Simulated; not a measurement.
According to the unnamed program at the LDA level (PAW), Ti$_{5}$Si$_{3}$ in the hexagonal phase (P6_3/mcm; Ti on 4d, Si on 6g, Ti on 6g) relaxes to a = 7.345 Å, c = 5.018 Å. Against the elements it lies at -0.83 eV/atom, with no fitted shifts.

Electronic character: metallic (no gap).

An equation-of-state fit gives a bulk modulus of 155 GPa. The relaxed-ion elastic constants in GPa are C11 = 307, C12 = 130, C13 = 63.5, C33 = 292, C44 = 98.8. The elastic constants imply a Debye temperature near 629 K.

Measured, for comparison: ΔH_f (eV/atom) -0.76 [room temperature; 298 K; as given in Amanda Wang, Ryan Kingsbury, Matthew McDermott et al., Scientific Reports (2021), doi:10.1038/s41598-021-94550-5] against -0.83. The calculation is for a static lattice.

The workflow started from an entry of the Crystallography Open Database (COD). Its standing as an ambient phase is unchecked. The LDA relaxation kept the symmetry of its start; whether a distortion lowers the energy is not shown. No spin polarisation was allowed. As this level gives no gap, shear constants depend on the k-mesh and smearing (Fermi–Dirac, 0.1 eV here). On the denser mesh and wider smearing of the elastic run this cell carries a stress of 0.3 GPa. The references are the lowest solids computed at this level, not always the standard phases.

Potentials: the later of the program's two PAW sets.
